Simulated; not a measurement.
# PHS (singlet): correlated methods under varied settings at distance P1–S2 = 2.154 Å

Aim: run PHS (singlet) at one geometry under a spread of methods and options, and see what each costs and gives.

Method: the settings change from run to run; program: unnamed code, Gaussian basis.

30 further runs of the same task are left out: 2 for a mislabelled method, 2 for a known fault of the program, 22 that didn't finish, 4 set aside as unsound or not needed.

### Step 1. The geometry

The geometry derives from a PBE0/def2-TZVP stationary point (not a proven minimum). One bond is set to the value named and the two fragments are kept rigid.

3 atoms, charge 0, spin multiplicity 1.

Atoms are counted from 1 here; the program's logs count them from 0.

Bond lengths: P1–S2 2.154 Å, S2–H3 1.372 Å. Angles: P1–S2–H3 106.9°.

Coordinates:

```tsv
atom	x (Å)	y (Å)	z (Å)
P1	0.0000	0.0434	1.1179
S2	0.0000	-0.0799	-1.0325
H3	0.0000	1.2082	-1.5062
```

### Step 2. BCCD on RHF/cc-pVDZ

Contents of in.yaml:

```yaml
crystal:
  periodic: [false, false, false]
  atoms:
    - {symbol: P, position_ang: [0.000000, 0.043399, 1.117930]}
    - {symbol: S, position_ang: [0.000000, -0.079900, -1.032538]}
    - {symbol: H, position_ang: [0.000000, 1.208188, -1.506193]}
basis:
  gaussian: {orbitals: cc-pVDZ}
magnetization: {spin_polarized: false}
correlation: {method: bccd, electrons: valence}
```

The run is started by

```
$ dft run in.yaml --threads 1 --pin off --events-out ev --progress --plain --max-ram 2393MiB
```

The program printed (excerpt; [...] marks lines left out):

```text
Functional definition: HF
  name "HF"
  cite "Fock, Z. Phys. 61, 126 (1930) doi:10.1007/BF01340294"
  parent pbe
[...]
432 factors; integrals over basis functions are off by at most 1.4e-3 eV
[...]
mean field -20103.51414607 eV, -738.7905182169 hartree, gradient 1.9e-6 eV, S^2 0.000000; 3 other end points of the search recorded, 0 dependent functions left out; unrestricted orbitals would lower it
determinant -20103.51414607 eV, -738.7905182169 hartree, with singles and doubles -20110.78688358 eV, -739.0577863907 hartree
determinant -20102.28661121 eV, -738.7454071426 hartree, with singles and doubles -20109.46929717 eV, -739.0093659830 hartree
10 core orbitals not correlated: weight in the atoms' cores, before any rotation towards them, 1.000 or more for the frozen orbitals, at most 0.000 for the correlated occupied ones
reference -20103.51414607 eV, -738.7905182169 hartree; 6, 6 occupied and 25, 25 virtual orbitals, 432 factors
second order -6.30156791 eV of doubles, -0.00000000 eV of singles
cycle   1  -7.24345294 eV  change    2.9e-2 eV  update   1.9e-2
[...]
cycle  10  -7.24538699 eV  change   -8.3e-6 eV  update   1.4e-5
WARN: the results are in doubt because among natural orbitals full CI differs from the method by -0.086 eV
Total energy: -20110.75953307 eV, -739.0567812778 hartree
In doubt: among natural orbitals full CI differs from the method by -0.086 eV
```

Run time: 0.51 s. Hardware: 1 thread of Intel Xeon 6975P-C, shared host.

From the report: correlation -7.2454 eV; largest double amplitude 0.12. The program marks this result as in doubt; its last lines say why.

### Step 3. CISD/6-31++G**

Edit in.yaml of step 2 so:

```diff
@@ -7,4 +7,3 @@
 basis:
-  gaussian: {orbitals: cc-pVDZ}
-magnetization: {spin_polarized: false}
-correlation: {method: bccd, electrons: valence}
+  gaussian: {orbitals: "6-31++G**"}
+correlation: {active_space: {ras: {orbitals: [6, 0, 36], electrons: 12, max_holes: 2, max_particles: 2}, fixed_orbitals: true}}
```

Launched as before.

The program printed:

```text
Functional definition: HF
  name "HF"
  cite "Fock, Z. Phys. 61, 126 (1930) doi:10.1007/BF01340294"
  parent pbe
  exchange = exact_x
  correlation = 0
445 factors; integrals over basis functions are off by at most 8.1e-4 eV
mean field evaluation 1: about -20101.8525 eV, gradient 9.5e0 eV
mean field evaluation 2: about -20101.8606 eV, gradient 9.6e0 eV
mean field evaluation 4: about -20102.4058 eV, gradient 1.1e0 eV
mean field evaluation 8: about -20102.4223 eV, gradient 1.9e-3 eV
mean field evaluation 16: about -20101.2341 eV, gradient 8.8e-6 eV
mean field evaluation 32: about -20102.4201 eV, gradient 3.8e-1 eV
mean field -20102.42229525 eV, -738.7503934392 hartree, gradient 1.7e-6 eV, S^2 0.000000; 5 other end points of the search recorded, 0 dependent functions left out
reference -20102.42229525 eV, -738.7503934392 hartree; 16, 16 occupied and 36, 36 virtual orbitals, 445 factors
state -20108.66830877 eV, -738.9799302023 hartree
Total energy: -20108.66830877 eV, -738.9799302023 hartree
```

Run time: 0.9 s. Hardware: 1 thread of Intel Xeon 6975P-C, shared host.

From the report: 35,657 determinants.

### Step 4. MP2 on RHF/STO-3G

Contents of in.yaml:

```yaml
crystal:
  periodic: [false, false, false]
  atoms:
    - {symbol: P, position_ang: [0.000000, 0.043399, 1.117930]}
    - {symbol: S, position_ang: [0.000000, -0.079900, -1.032538]}
    - {symbol: H, position_ang: [0.000000, 1.208188, -1.506193]}
basis:
  gaussian: {orbitals: STO-3G}
magnetization: {spin_polarized: false}
correlation: {method: mp2, electrons: outside_noble_gas}
accuracy: high
```

Launched as before.

The program printed (excerpt; [...] marks lines left out):

```text
Functional definition: HF
  name "HF"
  cite "Fock, Z. Phys. 61, 126 (1930) doi:10.1007/BF01340294"
  parent pbe
[...]
319 factors; integrals over basis functions are off by at most 1.4e-8 eV
[...]
mean field -19879.65363303 eV, -730.5637961006 hartree, gradient 3.7e-8 eV, S^2 0.000000; 6 other end points of the search recorded, 0 dependent functions left out; unrestricted orbitals would lower it
unrestricted determinant -19880.77405903 eV, -730.6049709966 hartree, S^2 0.9810
10 core orbitals not correlated: weight in the atoms' cores, before any rotation towards them, 1.000 or more for the frozen orbitals, at most 0.000 for the correlated occupied ones
reference -19879.65363303 eV, -730.5637961006 hartree; 6, 6 occupied and 3, 3 virtual orbitals, 319 factors
second order -1.40947580 eV of doubles, -0.00000000 eV of singles
Total energy: -19881.06310883 eV, -730.6155933807 hartree
```

It took 0.15 s on 1 thread of Intel Xeon 6975P-C, shared host.

### Step 5. BCCD on RHF/6-31G

Edit in.yaml of step 4 so:

```diff
@@ -7,5 +7,5 @@
 basis:
-  gaussian: {orbitals: STO-3G}
+  gaussian: {orbitals: 6-31G, fitting: {mean_field: def2-universal-jkfit}, point_charges: [{charge: 0.50, position_ang: [2.884, 0.893, 0.394]}]}
 magnetization: {spin_polarized: false}
-correlation: {method: mp2, electrons: outside_noble_gas}
-accuracy: high
+correlation: {method: bccd, electrons: outside_noble_gas}
+output: {forces: true}
```

The command is unchanged.

The program printed (excerpt; [...] marks lines left out):

```text
Functional definition: HF
  name "HF"
  cite "Fock, Z. Phys. 61, 126 (1930) doi:10.1007/BF01340294"
  parent pbe
[...]
274 factors; integrals over basis functions are off by at most 7.8e-2 eV
[...]
mean field -20100.60062145 eV, -738.6834481618 hartree, gradient 2.8e-6 eV, S^2 0.000000; 5 other end points of the search recorded, 0 dependent functions left out; unrestricted orbitals would lower it
determinant -20100.60062145 eV, -738.6834481618 hartree, with singles and doubles -20103.96558655 eV, -738.8071083482 hartree
determinant -20099.78429633 eV, -738.6534487669 hartree, with singles and doubles -20102.83975479 eV, -738.7657347942 hartree
10 core orbitals not correlated: weight in the atoms' cores, before any rotation towards them, 1.000 or more for the frozen orbitals, at most 0.000 for the correlated occupied ones
reference -20100.60062145 eV, -738.6834481618 hartree; 6, 6 occupied and 12, 12 virtual orbitals, 274 factors
second order -2.76072334 eV of doubles, -0.00000000 eV of singles
cycle   1  -3.33414483 eV  change    3.1e-2 eV  update   2.7e-2
[...]
cycle  18  -3.33467492 eV  change    5.6e-8 eV  update   3.4e-7
[...]
Total energy: -20103.93529637 eV, -738.8059952049 hartree
Atom 0 at     0.000000     0.043399     1.117930 Å, force    -0.004356     0.006310     0.281972 eV/Å
Atom 1 at     0.000000    -0.079900    -1.032538 Å, force    -0.107314    -0.600785    -0.114935 eV/Å
Atom 2 at     0.000000     1.208188    -1.506193 Å, force     0.073634     0.548943    -0.170511 eV/Å
Dipole moment:    -0.110201     0.255372    -0.139651 e Å
```

It took 0.36 s on 1 thread of Intel Xeon 6975P-C, shared host.

From the report: correlation -3.3347 eV; largest double amplitude 0.12.

### Step 6. MRCISD+Q(12,7)/6-31G

Contents of in.yaml:

```yaml
crystal:
  periodic: [false, false, false]
  atoms:
    - {symbol: P, position_ang: [0.000000, 0.043399, 1.117930]}
    - {symbol: S, position_ang: [0.000000, -0.079900, -1.032538]}
    - {symbol: H, position_ang: [0.000000, 1.208188, -1.506193]}
basis:
  gaussian: {orbitals: 6-31G}
hamiltonian: {pseudopotentials: {relativity: scalar}}
correlation: {method: fic_mrcisd_q, electrons: all, active_space: {window: {electrons: 12, orbitals: 7}}}
```

Launched as before.

The program printed (excerpt; [...] marks lines left out):

```text
Functional definition: HF
  name "HF"
  cite "Fock, Z. Phys. 61, 126 (1930) doi:10.1007/BF01340294"
  parent pbe
[...]
319 factors; integrals over basis functions are off by at most 3.0e-4 eV
[...]
mean field -20146.92597086 eV, -740.3858733522 hartree, gradient 1.9e-6 eV, S^2 0.000000; 4 other end points of the search recorded, 0 dependent functions left out; unrestricted orbitals would lower it
reference -20146.92597086 eV, -740.3858733522 hartree; 16, 16 occupied and 12, 12 virtual orbitals, 319 factors
state -20147.47132624 eV, -740.4059147928 hartree
contracted CI cycle   1: correlation 0.00000000 eV, 0.0000000000 hartree, residual 1.29e1 eV
contracted CI cycle   2: correlation -2.52336384 eV, -0.0927319106 hartree, residual 3.45e0 eV
contracted CI cycle   3: correlation -2.73832967 eV, -0.1006317593 hartree, residual 1.06e0 eV
[...]
contracted CI cycle   2: correlation -2.67574640 eV, -0.0983318664 hartree, residual 3.19e0 eV
contracted CI cycle   3: correlation -2.88792323 eV, -0.1061292213 hartree, residual 8.60e-1 eV
contracted CI cycle   4: correlation -2.90390140 eV, -0.1067164083 hartree, residual 2.43e-1 eV
contracted CI cycle   5: correlation -2.90507288 eV, -0.1067594594 hartree, residual 8.51e-2 eV
contracted CI cycle   6: correlation -2.90516862 eV, -0.1067629774 hartree, residual 3.03e-2 eV
contracted CI cycle   7: correlation -2.90517954 eV, -0.1067633790 hartree, residual 9.11e-3 eV
contracted CI cycle   8: correlation -2.90518073 eV, -0.1067634226 hartree, residual 3.22e-3 eV
contracted CI cycle   9: correlation -2.90518084 eV, -0.1067634268 hartree, residual 1.21e-3 eV
state -20147.35461225 eV, -740.4016256326 hartree; corrected -20150.47413803 eV, -740.5162660906 hartree
state -20147.47132624 eV, -740.4059147928 hartree; corrected -20150.49947481 eV, -740.5171972001 hartree
[...]
Total energy: -20150.49947481 eV, -740.5171972001 hartree
Relativity: scalar
```

Run time: 2 s. Hardware: 1 thread of Intel Xeon 6975P-C, shared host.

From the report: 37 determinants; active occupations 2.00, 2.00, 2.00, 2.00, 2.00, 1.97, 0.03.

(Continued in part 2 of 2.)
